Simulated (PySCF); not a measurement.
**2-methylpentane: electronic excitations at several levels of theory**

How much do the electronic excitations of 2-methylpentane (`CCCC(C)C`) depend on the level of theory, and what does each level cost?

Computed with PySCF 2.14.0, with density-fitted response routines of our own, on a single molecule in the gas phase. Atoms are numbered from 0 throughout.

**The experiment to reproduce.**

Muller, Mokrushina, Arlt, J. Chem. Eng. Data 57 (2012) 1231, supporting information reports: dipole moment (phase not stated) 0 D.

The runs below are set against these values where they give the same quantity.

## Step 1: The starting structure

20 atoms, charge 0, multiplicity 1; geometry from: MMFF94s. The atoms were then displaced at random by about 0.03 Å, so the start is not that level's minimum.

Bonds of the start (Å): C0–C1 1.59, C1–C2 1.57, C2–C3 1.41, C3–C4 1.59, C3–C5 1.58, C0–H6 1.08, C0–H7 1.02, C0–H8 1.16, C1–H9 1.13, C1–H10 1.10, C2–H11 1.05, C2–H12 1.12, C3–H13 1.12, C4–H14 1.11, C4–H15 1.15, C4–H16 1.05, C5–H17 1.10, C5–H18 1.09, C5–H19 1.08.

## Step 2: Relaxing the molecule at PBE0-D3(BJ)/def2-SVP

Job settings and geometry (Å):

```
{"job": {"xc": "PBE0", "basis": "def2-SVP", "d3": "d3bj", "grid": 1, "shake": 0.03, "kind": "geom"}, "charge": 0, "multiplicity": 1}
C      2.811760    -0.638270    -0.119750
C      1.355320    -0.580760     0.505650
C      0.326490     0.296640    -0.297130
C     -0.890270     0.439580     0.395320
C     -1.862660     1.415100    -0.394920
C     -1.731900    -0.892780     0.498720
H      2.734910    -0.952860    -1.155260
H      3.484770    -1.176440     0.423880
H      3.160130     0.467080    -0.105180
H      1.448150    -0.208900     1.572010
H      0.987830    -1.609750     0.585630
H      0.283960    -0.100600    -1.263260
H      0.734500     1.336760    -0.414890
H     -0.897530     0.831100     1.442710
H     -2.837950     1.536870     0.127290
H     -1.368740     2.457140    -0.386490
H     -2.030140     1.131540    -1.395740
H     -1.213870    -1.587240     1.175450
H     -2.728340    -0.796260     0.935280
H     -1.904010    -1.353800    -0.463910
```

Run with:

```
> OMP_NUM_THREADS=1 python probes_run.py task.json out
```

This one command runs all jobs of the session in turn.

Output:

```text
step   0  E = -236.58798968  max force = 0.141116
step   1  E = -236.62377063  max force = 0.027330
step   2  E = -236.62706823  max force = 0.010382
step   3  E = -236.62743724  max force = 0.003228
step   4  E = -236.62747442  max force = 0.001308
step   5  E = -236.62748985  max force = 0.000472
step   6  E = -236.62749559  max force = 0.000735
step   7  E = -236.62750426  max force = 0.000977
step   8  E = -236.62750661  max force = 0.000621
step   9  E = -236.62750741  max force = 0.000124
optimisation converged
```

It took 2.4 min on 1 thread of Arm Neoverse N1, shared host; peak memory 0.6 GiB.

Relaxation path:

| step | energy from step 0 (eV) | largest force component (eV/Å) |
| --- | --- | --- |
| 0 | 0.0000 | 7.2565 |
| 1 | -0.9736 | 1.4054 |
| 2 | -1.0634 | 0.5339 |
| 3 | -1.0734 | 0.1660 |
| 4 | -1.0744 | 0.0673 |
| 5 | -1.0749 | 0.0243 |
| 6 | -1.0750 | 0.0378 |
| 7 | -1.0752 | 0.0502 |
| 8 | -1.0753 | 0.0319 |
| 9 | -1.0753 | 0.0064 |

Close pairs (by a distance rule), those that changed most:

```csv
bond,before (Å),after (Å),change (Å)
C2–C3,1.407,1.530,+0.123
C0–H7,1.019,1.101,+0.082
C0–C1,1.586,1.521,-0.065
C3–C4,1.588,1.525,-0.063
C2–H11,1.045,1.107,+0.061
C0–H8,1.159,1.102,-0.057
C3–C5,1.579,1.525,-0.054
C4–H15,1.153,1.101,-0.052
```

The next job starts from the end point, and lists it.

| at the end point | value |
| --- | --- |
| point group (found at 0.08 Å tolerance) | C1 |
| rotational constants (GHz, main isotopes) | 6.646, 1.716, 1.476 |
| dipole moment (D) | 0.09 |

## Step 3: TDDFT and polarisability: HF/def2-SVPD

Job settings and geometry (Å):

```
{"job": {"kind": "uv", "xc": "HF", "basis": "def2-SVPD", "ip": true}, "charge": 0, "multiplicity": 1}
C      2.726254    -0.667877    -0.180165
C      1.368410    -0.585512     0.499336
C      0.374004     0.283026    -0.259682
C     -0.986487     0.471940     0.414633
C     -1.827284     1.487422    -0.351419
C     -1.744946    -0.841335     0.577633
H      2.639892    -1.095405    -1.192258
H      3.428786    -1.297174     0.387237
H      3.182856     0.329701    -0.284775
H      1.488266    -0.186372     1.522538
H      0.961377    -1.603431     0.620743
H      0.215392    -0.138852    -1.270524
H      0.826348     1.278181    -0.421496
H     -0.800269     0.882246     1.425677
H     -2.796731     1.661680     0.141028
H     -1.312279     2.457325    -0.434892
H     -2.033766     1.131854    -1.374963
H     -1.192562    -1.568034     1.191641
H     -2.721451    -0.677788     1.059659
H     -1.933406    -1.307438    -0.404542
```

Level: TDDFT HF/def2-SVPD, vertical, gas phase, core orbitals frozen in the response.

Output:

```text
final grid: 142456 points
cycle   1  E = -235.1440411516  dE =  8.346e-01  |g| = 4.083e-01  |ddm| = 5.451e+00
cycle   2  E = -235.2037268175  dE = -5.969e-02  |g| = 1.137e-01  |ddm| = 7.679e-01
cycle   3  E = -235.2082050977  dE = -4.478e-03  |g| = 4.062e-02  |ddm| = 3.832e-01
cycle   4  E = -235.2087001641  dE = -4.951e-04  |g| = 4.862e-03  |ddm| = 8.293e-02
cycle   5  E = -235.2087103316  dE = -1.017e-05  |g| = 1.342e-03  |ddm| = 1.947e-02
cycle   6  E = -235.2087110581  dE = -7.265e-07  |g| = 3.619e-04  |ddm| = 4.876e-03
cycle   7  E = -235.2087111157  dE = -5.758e-08  |g| = 7.652e-05  |ddm| = 1.234e-03
cycle   8  E = -235.2087111193  dE = -3.568e-09  |g| = 1.609e-05  |ddm| = 3.347e-04
cycle   9  E = -235.2087111194  dE = -9.635e-11  |g| = 3.322e-06  |ddm| = 6.987e-05
converged SCF energy = -235.2087111194

Static polarisability (au): isotropic 72.099, principal 64.892 70.270 81.136

Singlet excitations
state   eV       nm        f      main configurations
  1  10.1284    122.4   0.01515   H-2->L 0.25, H->L 0.24
  2  10.2666    120.8   0.00968   H-1->L 0.32, H->L 0.10
  3  10.3336    120.0   0.05620   H->L 0.38, H-2->L 0.26
  4  10.5178    117.9   0.06530   H-3->L 0.28, H-1->L 0.19, H-2->L+1 0.12
  5  10.6539    116.4   0.01237   H->L+1 0.30, H-4->L 0.21, H-1->L+1 0.20
  6  10.7583    115.2   0.10222   H->L+2 0.19, H-2->L+2 0.17, H-5->L 0.09
  7  10.9112    113.6   0.01509   H->L+1 0.16, H-4->L 0.10, H->L+3 0.10
  8  10.9423    113.3   0.20862   H->L+3 0.15, H-1->L+2 0.15
  9  10.9887    112.8   0.05388   H->L+2 0.27, H-1->L+2 0.20, H-7->L 0.09
 10  11.0084    112.6   0.15271   H-1->L+2 0.18, H-1->L+3 0.11

Triplet excitations (Tamm-Dancoff, eV): 9.4091 9.5223 9.7652 9.7779
Vertical ionisation energy (delta-SCF) = 10.5305 eV
```

It took 1.7 min on 1 thread of Arm Neoverse N1, shared host; peak memory 0.81 GiB.

The orbitals next to the gap, with their largest atomic shares:

```csv
orbital,eV,atoms
HOMO−3,-12.81,"C1 19 %, C0 13 %, H9 11 %"
HOMO−2,-12.32,"C2 18 %, C3 17 %, C5 11 %"
HOMO−1,-12.25,"C3 18 %, C2 16 %, C1 11 %"
HOMO,-12.10,"C2 20 %, C3 19 %, C4 12 %"
LUMO,2.82,"C0 12 %, C5 12 %, C4 11 %"
LUMO+1,3.16,"C0 24 %, C4 12 %, H7 10 %"
LUMO+2,3.35,"C5 10 %, H17 10 %, C4 8 %"
```

With each of the 10 states as a Gaussian band of 0.4 eV half-width at 1/e, the curve within the window shown has maxima at 114 nm (ε 22,000) L/(mol cm). Beyond the last state computed it falls off for lack of states. The curve at chosen wavelengths:

| nm | ε (L/mol/cm) |
| --- | --- |
| 110 | 9276 |
| 111 | 13700 |
| 112 | 17910 |
| 113 | 20947 |
| 114 | 22177 |
| 115 | 21545 |
| 116 | 19508 |
| 117 | 16749 |
| 118 | 13872 |
| 119 | 11241 |
| 120 | 8980 |
| 121 | 7073 |
| 122 | 5462 |
| 123 | 4101 |
| 124 | 2972 |
| 125 | 2067 |
| 126 | 1374 |
| 127 | 872 |
| 128 | 527 |
| 129 | 304 |
| 130 | 167 |

Further results of this job:

| property | computed | measured |
| --- | --- | --- |
| dipole moment (D) | 0.13 | 0.00 |
| polarisability (Å³) | 10.68 | – |
| HOMO–LUMO gap (eV) | 14.93 | – |
| −ε(HOMO) (eV) | 12.10 | – |

Measured: unstated (gas or solution; conformer average); Muller, Mokrushina, Arlt, J. Chem. Eng. Data 57 (2012) 1231, supporting information.

## Step 4: Excited states and response: LDA/def2-SVPD

The job, as its differences from that of step 3:

```diff
@@ -1,2 +1,2 @@
-{"job": {"kind": "uv", "xc": "HF", "basis": "def2-SVPD", "ip": true}, "charge": 0, "multiplicity": 1}
+{"job": {"kind": "uv", "xc": "LDA", "basis": "def2-SVPD", "ip": true}, "charge": 0, "multiplicity": 1}
 C      2.726254    -0.667877    -0.180165
```

With the program's defaults for keys left out, this is: TDDFT LDA/def2-SVPD, vertical, gas phase, core orbitals frozen in the response.

Output:

```text
coarse grid: 15200 points
cycle   1  E = -234.4432946902  dE =  3.329e-02  |g| = 7.031e-01  |ddm| = 6.960e+00
cycle   2  E = -234.1931638987  dE =  2.501e-01  |g| = 1.180e+00  |ddm| = 2.558e+00
cycle   3  E = -234.5857116403  dE = -3.925e-01  |g| = 7.484e-02  |ddm| = 1.711e+00
cycle   4  E = -234.5867051369  dE = -9.935e-04  |g| = 4.417e-02  |ddm| = 2.517e-01
cycle   5  E = -234.5871694290  dE = -4.643e-04  |g| = 8.432e-03  |ddm| = 7.104e-02
cycle   6  E = -234.5871862313  dE = -1.680e-05  |g| = 2.053e-03  |ddm| = 2.247e-02
cycle   7  E = -234.5871873273  dE = -1.096e-06  |g| = 5.239e-04  |ddm| = 4.669e-03
final grid: 142456 points
cycle   8  E = -234.6564917229  dE = -1.006e-04  |g| = 4.974e-03  |ddm| = 2.926e-01
cycle   9  E = -234.6564811795  dE =  1.054e-05  |g| = 7.970e-03  |ddm| = 1.846e-02
cycle  10  E = -234.6564983110  dE = -1.713e-05  |g| = 4.406e-04  |ddm| = 1.172e-02
cycle  11  E = -234.6564983531  dE = -4.202e-08  |g| = 2.345e-04  |ddm| = 1.669e-03
cycle  12  E = -234.6564983660  dE = -1.296e-08  |g| = 5.174e-05  |ddm| = 3.854e-04
cycle  13  E = -234.6564983667  dE = -6.414e-10  |g| = 9.928e-06  |ddm| = 1.074e-04
converged SCF energy = -234.6564983667

Static polarisability (au): isotropic 80.988, principal 71.566 78.692 92.705

Singlet excitations
state   eV       nm        f      main configurations
  1   7.4621    166.2   0.01225   H->L 0.99
  2   7.5910    163.3   0.00864   H-1->L 0.97
  3   7.6088    162.9   0.02944   H-2->L 0.99
  4   7.8967    157.0   0.00248   H->L+1 0.99
  5   7.9467    156.0   0.01158   H-3->L 0.98
  6   8.0068    154.8   0.02652   H-1->L+1 0.99
  7   8.0679    153.7   0.00360   H-2->L+1 0.97
  8   8.1310    152.5   0.03573   H->L+2 0.93
  9   8.2050    151.1   0.00706   H-1->L+2 0.52, H->L+3 0.47
 10   8.2637    150.0   0.00766   H-2->L+2 0.79, H->L+3 0.12

Triplet excitations (Tamm-Dancoff, eV): 7.3509 7.4551 7.5201 7.8133
Vertical ionisation energy (delta-SCF) = 10.0982 eV
```

It took 5.1 min on 1 thread of Arm Neoverse N1, shared host; peak memory 0.66 GiB.

This run: HOMO -7.44 eV, LUMO -0.01 eV; lowest singlet 7.46 eV.

## Step 5: Ultraviolet spectrum: PBE/def2-SVPD

The job, as its differences from that of step 4:

```diff
@@ -1,2 +1,2 @@
-{"job": {"kind": "uv", "xc": "LDA", "basis": "def2-SVPD", "ip": true}, "charge": 0, "multiplicity": 1}
+{"job": {"kind": "uv", "xc": "PBE", "basis": "def2-SVPD", "ip": true}, "charge": 0, "multiplicity": 1}
 C      2.726254    -0.667877    -0.180165
```

Level: TDDFT PBE/def2-SVPD, vertical, gas phase, core orbitals frozen in the response.

Output:

```text
coarse grid: 15200 points
cycle   1  E = -236.3962255436  dE =  2.259e-02  |g| = 6.492e-01  |ddm| = 6.850e+00
cycle   2  E = -236.1992409764  dE =  1.970e-01  |g| = 1.061e+00  |ddm| = 2.431e+00
cycle   3  E = -236.5201926900  dE = -3.210e-01  |g| = 6.823e-02  |ddm| = 1.547e+00
cycle   4  E = -236.5210594174  dE = -8.667e-04  |g| = 3.782e-02  |ddm| = 2.131e-01
cycle   5  E = -236.5214007730  dE = -3.414e-04  |g| = 7.560e-03  |ddm| = 6.172e-02
cycle   6  E = -236.5214141949  dE = -1.342e-05  |g| = 1.836e-03  |ddm| = 1.839e-02
cycle   7  E = -236.5214150848  dE = -8.899e-07  |g| = 4.333e-04  |ddm| = 4.214e-03
final grid: 142456 points
cycle   8  E = -236.5718429214  dE = -7.191e-05  |g| = 1.542e-02  |ddm| = 2.848e-01
cycle   9  E = -236.5717409133  dE =  1.020e-04  |g| = 2.461e-02  |ddm| = 5.846e-02
cycle  10  E = -236.5719070383  dE = -1.661e-04  |g| = 1.119e-03  |ddm| = 3.587e-02
cycle  11  E = -236.5719073420  dE = -3.038e-07  |g| = 3.769e-04  |ddm| = 2.957e-03
cycle  12  E = -236.5719073763  dE = -3.425e-08  |g| = 4.956e-05  |ddm| = 6.235e-04
cycle  13  E = -236.5719073768  dE = -5.442e-10  |g| = 2.193e-05  |ddm| = 1.467e-04
converged SCF energy = -236.5719073768

Static polarisability (au): isotropic 79.458, principal 70.197 77.219 90.959

Singlet excitations
state   eV       nm        f      main configurations
  1   7.5361    164.5   0.02311   H->L 0.99
  2   7.6572    161.9   0.02510   H-2->L 0.99
  3   7.6694    161.7   0.00612   H-1->L 0.98
  4   7.9448    156.1   0.00109   H->L+1 0.98
  5   8.0163    154.7   0.00779   H-3->L 0.94
  6   8.0448    154.1   0.02605   H-1->L+1 0.97
  7   8.0798    153.4   0.00382   H-2->L+1 0.91
  8   8.1676    151.8   0.01243   H->L+2 0.95
  9   8.2508    150.3   0.00625   H->L+3 0.58, H-1->L+2 0.41
 10   8.2853    149.6   0.00718   H-2->L+2 0.86

Triplet excitations (Tamm-Dancoff, eV): 7.4188 7.5095 7.5413 7.8420
Vertical ionisation energy (delta-SCF) = 10.0546 eV
```

It took 7.2 min on 1 thread of Arm Neoverse N1, shared host; peak memory 0.75 GiB.

Key values: HOMO -7.40 eV, LUMO 0.10 eV; lowest singlet 7.54 eV.

(Continued in part 2 of 2.)
